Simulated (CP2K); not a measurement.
**N2O (nitrous oxide) at AM1**

What is the vertical ionisation energy of N2O (nitrous oxide) at AM1? 

The results are computed with CP2K 2026.2.

7 further runs of the same task are left out: 6 that didn't finish, 1 set aside as unsound or not needed.

**What was measured.**

NIST CCCBDB quotes, for the gas: dipole moment 0.17 D.

The results are compared with them further down.

### 1 The system as given

N2O: 3 atoms, total charge 0, spin state singlet. As SMILES, `N#[N+][O-]`. Geometry: relaxed at PBE0-D4/def2-TZVP.

Bond lengths: N1–N2 1.118 Å, N2–O3 1.174 Å. Angles: N1–N2–O3 180.0°.

### 2 A single-point energy at AM1

File molecule.inp:

```
&GLOBAL
  PROJECT_NAME molecule
  RUN_TYPE ENERGY
  PRINT_LEVEL MEDIUM
&END GLOBAL

&FORCE_EVAL
  METHOD QUICKSTEP
  &DFT
    &QS
      METHOD AM1
      EPS_DEFAULT 1.0E-10
      &SE
        &COULOMB
          CUTOFF [angstrom] 50
          RC_RANGE [angstrom] 0
        &END COULOMB
        &EXCHANGE
          CUTOFF [angstrom] 50
          RC_RANGE [angstrom] 0
        &END EXCHANGE
      &END SE
    &END QS
    &POISSON
      PERIODIC NONE
      POISSON_SOLVER ANALYTIC
    &END POISSON
    &SCF
      SCF_GUESS ATOMIC
      EPS_SCF 1.0E-06
      MAX_SCF 40
      &OT
        MINIMIZER CG
        PRECONDITIONER FULL_ALL
      &END OT
      &OUTER_SCF
        EPS_SCF 1.0E-06
        MAX_SCF 5
      &END OUTER_SCF
    &END SCF
    &PRINT
      &MOMENTS
        PERIODIC F
        REFERENCE COM
        MAX_MOMENT 1
      &END MOMENTS
      &MO_CUBES
        NLUMO 1
        NHOMO -1
        WRITE_CUBE F
      &END MO_CUBES
      &HIRSHFELD OFF
      &END HIRSHFELD
    &END PRINT
  &END DFT
  &SUBSYS
    &CELL
      ABC 17 18 16.3
      PERIODIC NONE
    &END CELL
    &COORD
      N      7.984100    10.009550     7.980700
      N      8.487400     9.024750     8.145800
      O      9.015900     7.990450     8.319300
    &END COORD
  &END SUBSYS
&END FORCE_EVAL
```

Launch:

```
OMP_NUM_THREADS=1 cp2k.psmp -i molecule.inp > molecule.out 2>&1
```

What it wrote:

```text
CP2K| version string:                                       CP2K version 2026.2
 CP2K| Input file name                                              molecule.inp

 GLOBAL| Basis set file name                                           BASIS_SET
 GLOBAL| Potential file name                                           POTENTIAL
 GLOBAL| Coordinate file name                                      __STD_INPUT__
 GLOBAL| Method name                                                        CP2K
 GLOBAL| Project name                                                   molecule
 GLOBAL| Run type                                                         ENERGY
 GLOBAL| FFT library                                                       FFTW3
 GLOBAL| Diagonalization library                                       ScaLAPACK
 GLOBAL| Global print level                                               MEDIUM
 GLOBAL| Total number of message passing processes                             1
 GLOBAL| Number of threads for this process                                    1
 GLOBAL| CPU model name                                            AMD EPYC 9R14

 CELL| Volume [angstrom^3]:                                          4987.800000
 CELL| Vector a [angstrom]:      17.000     0.000     0.000   |a| =    17.000000
 CELL| Vector b [angstrom]:       0.000    18.000     0.000   |b| =    18.000000
 CELL| Vector c [angstrom]:       0.000     0.000    16.300   |c| =    16.300000
 CELL| Angle (b,c), alpha [degree]:                                    90.000000
 CELL| Angle (a,c), beta  [degree]:                                    90.000000
 CELL| Angle (a,b), gamma [degree]:                                    90.000000
 CELL| Numerically orthorhombic:                                             YES
 CELL| Periodicity                                                          NONE

 GENERATE|  Preliminary Number of Bonds generated:                             0
 GENERATE|  Achieved consistency in connectivity generation.

                                   2008 - 2015

 SEMIEMPIRICAL|                             Coulomb Integral cutoff/taper values
 SEMIEMPIRICAL| Cutoff [a.u.]                                             94.486
 SEMIEMPIRICAL| Taper  [a.u.]                                             94.486
 SEMIEMPIRICAL| Range  [a.u.]                                              0.000

 SEMIEMPIRICAL|                            Exchange Integral cutoff/taper values
 SEMIEMPIRICAL| Cutoff [a.u.]                                             94.486
 SEMIEMPIRICAL| Taper  [a.u.]                                             94.486
 SEMIEMPIRICAL| Range  [a.u.]                                              0.000

 ATOMIC KIND INFORMATION

  1. Atomic kind: N                                     Number of atoms:       2

     Orbital Basis Set                                           Nitrogen_STO-6G

       Number of orbital shell sets:                                           2
       Number of orbital shells:                                               2
       Number of primitive Cartesian functions:                               12
       Number of Cartesian basis functions:                                    4
       Number of spherical basis functions:                                    4
       Norm type:                                                              2

     AE Potential information for                                       Nitrogen
       Gaussian exponent of the core charge distribution:               3.555556
       Electronic configuration (s p d ...):                       2   3   0   0

  2. Atomic kind: O                                     Number of atoms:       1

     Orbital Basis Set                                             Oxygen_STO-6G

       Number of orbital shell sets:                                           2
       Number of orbital shells:                                               2
       Number of primitive Cartesian functions:                               12
       Number of Cartesian basis functions:                                    4
       Number of spherical basis functions:                                    4
       Norm type:                                                              2

     AE Potential information for                                         Oxygen
       Gaussian exponent of the core charge distribution:               3.753049
       Electronic configuration (s p d ...):                       2   4   0   0

 MOLECULE KIND INFORMATION

 All atoms are their own molecule, skipping detailed information

 TOTAL NUMBERS AND MAXIMUM NUMBERS

  Total number of            - Atomic kinds:                                   2
                             - Atoms:                                          3
                             - Shell sets:                                     6
                             - Shells:                                         6
                             - Primitive Cartesian functions:                 36
                             - Cartesian basis functions:                     12
                             - Spherical basis functions:                     12

  Maximum angular momentum of the orbital basis functions:                     1

 MODULE QUICKSTEP: ATOMIC COORDINATES IN ANGSTROM

   Atom Kind Element         X             Y             Z       Z(eff)     Mass
      1    1 N     7      7.984100     10.009550      7.980700   5.0000  14.0067
      2    1 N     7      8.487400      9.024750      8.145800   5.0000  14.0067
      3    2 O     8      9.015900      7.990450      8.319300   6.0000  15.9994

 SCF PARAMETERS         Density guess:                                    ATOMIC
                        --------------------------------------------------------
                        max_scf:                                              40
                        max_scf_history:                                       0
                        max_diis:                                              4
                        --------------------------------------------------------
                        eps_scf:                                        1.00E-06
                        eps_scf_history:                                0.00E+00
                        eps_diis:                                       0.00E+00
                        eps_eigval:                                     1.00E-05
                        --------------------------------------------------------
                        level_shift [a.u.]:                             0.000000
                        --------------------------------------------------------
                        Outer loop SCF in use
                        No variables optimised in outer loop
                        eps_scf                                         1.00E-06
                        max_scf                                                5
                        No outer loop optimization
                        step_size                                       5.00E-01

 PW_GRID| Information for grid number                                          1
 PW_GRID| Cutoff [a.u.]                                                      1.0
 PW_GRID| spherical cutoff:                                                   NO
 PW_GRID|   Bounds   1             -7       7                Points:          15
 PW_GRID|   Bounds   2             -7       7                Points:          15
 PW_GRID|   Bounds   3             -7       7                Points:          15
 PW_GRID| Volume element (a.u.^3)   9.973         Volume (a.u.^3)     33659.3432
 PW_GRID| Grid span                                                    FULLSPACE

 POISSON| Solver                                                        ANALYTIC
 POISSON| Periodicity                                                       NONE

 Extrapolation method: initial_guess

 Number of electrons:                                                         16
 Number of occupied orbitals:                                                  8
 Number of molecular orbitals:                                                 8

 Number of orbital functions:                                                 12
 Number of independent orbital functions:                                     12

 SCF WAVEFUNCTION OPTIMIZATION

  ----------------------------------- OT ---------------------------------------
  Minimizer      : CG                  : conjugate gradient
  Preconditioner : FULL_ALL            : diagonalization, state selective
  Precond_solver : DEFAULT
  Line search    : 2PNT                : 2 energies, one gradient
  stepsize       :    0.15000000                  energy_gap     :    0.08000000
  eps_taylor     :   0.10000E-15                  max_taylor     :             4
  ----------------------------------- OT ---------------------------------------

  Step     Update method      Time    Convergence         Total energy    Change
  ------------------------------------------------------------------------------
     1 OT CG       0.15E+00    0.0     0.51983078       -24.0857536931 -2.41E+01
     - OT LS       0.13E+00    0.0                      -25.7155181813
     2 OT CG       0.13E+00    0.0     0.45488567       -25.9825061394 -1.90E+00
     - OT LS       0.31E-01    0.0                      -24.7236697203
     3 OT CG       0.31E-01    0.0     0.45475348       -26.1448175894 -1.62E-01
     - OT LS       0.60E-01    0.0                      -26.5990636503
     4 OT CG       0.60E-01    0.0     0.19290150       -26.6690660283 -5.24E-01
     - OT LS       0.97E-01    0.0                      -26.7485163176
     5 OT CG       0.97E-01    0.0     0.19422769       -26.7582415771 -8.92E-02
     - OT LS       0.48E-01    0.0                      -26.7597332308
     6 OT CG       0.48E-01    0.0     0.08516817       -26.8474983584 -8.93E-02
     - OT LS       0.80E-01    0.0                      -26.8711653030
     7 OT CG       0.80E-01    0.0     0.05204231       -26.8754664173 -2.80E-02
     - OT LS       0.11E+00    0.0                      -26.8883844462
     8 OT CG       0.11E+00    0.0     0.04173845       -26.8891896807 -1.37E-02
     - OT LS       0.10E+00    0.0                      -26.8976487440
     9 OT CG       0.10E+00    0.0     0.02838645       -26.8976685997 -8.48E-03
     - OT LS       0.58E-01    0.0                      -26.8985762197
    10 OT CG       0.58E-01    0.0     0.01573285       -26.8998846965 -2.22E-03
     - OT LS       0.10E+00    0.0                      -26.9008690153
    11 OT CG       0.10E+00    0.0     0.01127301       -26.9011023953 -1.22E-03
     - OT LS       0.15E+00    0.0                      -26.9019316192
    12 OT CG       0.15E+00    0.0     0.00879998       -26.9020270854 -9.25E-04
     - OT LS       0.61E-01    0.0                      -26.9017679351
    13 OT CG       0.61E-01    0.0     0.00615565       -26.9022542504 -2.27E-04
     - OT LS       0.11E+00    0.0                      -26.9024171193
    14 OT CG       0.11E+00    0.0     0.00338288       -26.9024607150 -2.06E-04
     - OT LS       0.12E+00    0.0                      -26.9025258733
    15 OT CG       0.12E+00    0.0     0.00303996       -26.9025259882 -6.53E-05
     - OT LS       0.75E-01    0.0                      -26.9025484779
    16 OT CG       0.75E-01    0.0     0.00214243       -26.9025594054 -3.34E-05
     - OT LS       0.96E-01    0.0                      -26.9025796438
    17 OT CG       0.96E-01    0.0     0.00155409       -26.9025806529 -2.12E-05
     - OT LS       0.95E-01    0.0                      -26.9025916283
    18 OT CG       0.95E-01    0.0     0.00102404       -26.9025916322 -1.10E-05
     - OT LS       0.11E+00    0.0                      -26.9025971348
    19 OT CG       0.11E+00    0.0     0.00085913       -26.9025972696 -5.64E-06
     - OT LS       0.82E-01    0.0                      -26.9025997829
    20 OT CG       0.82E-01    0.0     0.00070814       -26.9026001727 -2.90E-06
     - OT LS       0.95E-01    0.0                      -26.9026024139
    21 OT CG       0.95E-01    0.0     0.00039274       -26.9026024563 -2.28E-06
     - OT LS       0.15E+00    0.0                      -26.9026034271
    22 OT CG       0.15E+00    0.0     0.00036841       -26.9026035925 -1.14E-06
     - OT LS       0.77E-01    0.0                      -26.9026036008
    23 OT CG       0.77E-01    0.0     0.00033118       -26.9026040944 -5.02E-07
     - OT LS       0.15E+00    0.0                      -26.9026047038
    24 OT CG       0.15E+00    0.0     0.00028251       -26.9026049098 -8.15E-07
     - OT LS       0.11E+00    0.0                      -26.9026052309
    25 OT CG       0.11E+00    0.0     0.00017570       -26.9026053167 -4.07E-07
     - OT LS       0.75E-01    0.0                      -26.9026054097
    26 OT CG       0.75E-01    0.0     0.00014995       -26.9026054283 -1.12E-07
     - OT LS       0.15E+00    0.0                      -26.9026055508
    27 OT CG       0.15E+00    0.0     0.00015950       -26.9026055930 -1.65E-07
     - OT LS       0.82E-01    0.0                      -26.9026056190
    28 OT CG       0.82E-01    0.0     0.00007773       -26.9026056931 -1.00E-07
     - OT LS       0.89E-01    0.0                      -26.9026057187
    29 OT CG       0.89E-01    0.0     0.00004561       -26.9026057189 -2.58E-08
     - OT LS       0.73E-01    0.0                      -26.9026057258
    30 OT CG       0.73E-01    0.0     0.00003924       -26.9026057262 -7.28E-09
     - OT LS       0.13E+00    0.0                      -26.9026057340
    31 OT CG       0.13E+00    0.0     0.00002195       -26.9026057361 -9.92E-09
     - OT LS       0.88E-01    0.0                      -26.9026057376
    32 OT CG       0.88E-01    0.0     0.00001393       -26.9026057381 -2.04E-09
     - OT LS       0.75E-01    0.0                      -26.9026057388
    33 OT CG       0.75E-01    0.0     0.00001106       -26.9026057388 -6.96E-10
     - OT LS       0.98E-01    0.0                      -26.9026057394
    34 OT CG       0.98E-01    0.0     0.00000604       -26.9026057394 -5.77E-10
     - OT LS       0.11E+00    0.0                      -26.9026057396
    35 OT CG       0.11E+00    0.0     0.00000514       -26.9026057396 -1.86E-10
     - OT LS       0.92E-01    0.0                      -26.9026057397
    36 OT CG       0.92E-01    0.0     0.00000338       -26.9026057397 -1.17E-10
     - OT LS       0.71E-01    0.0                      -26.9026057397
    37 OT CG       0.71E-01    0.0     0.00000237       -26.9026057397 -3.92E-11
     - OT LS       0.96E-01    0.0                      -26.9026057398
    38 OT CG       0.96E-01    0.0     0.00000140       -26.9026057398 -2.60E-11
     - OT LS       0.16E+00    0.0                      -26.9026057398
    39 OT CG       0.16E+00    0.0     0.00000135       -26.9026057398 -1.53E-11
     - OT LS       0.58E-01    0.0                      -26.9026057398
    40 OT CG       0.58E-01    0.0     0.00000073       -26.9026057398 -5.09E-12

  *** SCF run converged in    40 steps ***

  Core-core repulsion energy [eV]:                            721.41170311514907
  Core Hamiltonian energy [eV]:                             -1198.78827464489041
  Two-electron integral energy [eV]:                         -509.36111999478931
  Electronic energy [eV]:                                   -1453.46883464228517

  Total energy [eV]:                                         -732.05713152713611

  Atomic reference energy [eV]:                               733.29801526139352
  Heat of formation [kcal/mol]:                                28.61546097486675

  outer SCF iter =    1 RMS gradient =   0.73E-06 energy =        -26.9026057398
  outer SCF loop converged in   1 iterations or   79 steps

 POPULATION ANALYSIS

  # Atom   Element   Kind        Atomic population                    Net charge
       1      N         1                 5.076568                     -0.076568
       2      N         1                 4.637756                      0.362244
       3      O         2                 6.285677                     -0.285677
 # Total charge                          16.000000                      0.000000

 SE_DIPOLE| Dipole type                                             non-periodic
 SE_DIPOLE| Moment [a.u.]           0.11789182      -0.23076892       0.03873664
 SE_DIPOLE| Moment [Debye]          0.29965109      -0.58655603       0.09845872
 SE_DIPOLE| Derivative [a.u.]       0.00000000       0.00000000       0.00000000

 *** WARNING in qs_scf_post_se.F:140 :: Printing of MO cube files not ***
 *** implemented for Semi-Empirical method.                           ***

 ENERGY| Total FORCE_EVAL ( QS ) energy [hartree]            -26.902605739794254

 MEMORY| Estimated peak process memory [MiB]                                 188

 -------------------------------------------------------------------------------
 ----                             MULTIGRID INFO                            ----
 -------------------------------------------------------------------------------
 total grid count     :           600              cutoff [a.u.]            1.00

 -------------------------------------------------------------------------------
 -                                                                             -
 -                                T I M I N G                                  -
 -                                                                             -
 -------------------------------------------------------------------------------
 SUBROUTINE                       CALLS  ASD         SELF TIME        TOTAL TIME
                                MAXIMUM       AVERAGE  MAXIMUM  AVERAGE  MAXIMUM
 CP2K                                 1  1.0    0.003    0.003    0.376    0.376
 qs_energies                          1  2.0    0.000    0.000    0.368    0.368
 scf_env_do_scf                       1  3.0    0.000    0.000    0.366    0.366
 scf_env_do_scf_inner_loop           79  4.0    0.002    0.002    0.361    0.361
 qs_scf_new_mos                      79  5.0    0.000    0.000    0.332    0.332
 qs_scf_loop_do_ot                   79  6.0    0.000    0.000    0.332    0.332
 ot_scf_mini                         79  7.0    0.000    0.000    0.311    0.311
 dbcsr_multiply_generic            1122 10.1    0.016    0.016    0.288    0.288
 ot_mini                             79  8.0    0.000    0.000    0.163    0.163
 qs_ot_get_derivative                40  9.0    0.000    0.000    0.137    0.137
 make_m2s                          2244 11.1    0.008    0.008    0.134    0.134
 qs_ot_get_p                         80  8.0    0.000    0.000    0.106    0.106
 qs_ot_get_derivative_diag           39 10.0    0.000    0.000    0.105    0.105
 make_images                       2244 12.1    0.025    0.025    0.077    0.077
 multiply_cannon                   1122 11.1    0.043    0.043    0.071    0.071
 -------------------------------------------------------------------------------

 -------------------------------------------------------------------------------
```

Run time: 1.2 s. Hardware: 1 thread of AMD EPYC 9R14 (Zen 4), shared host; peak memory 0.19 GiB.

[end of part 1 of 2]
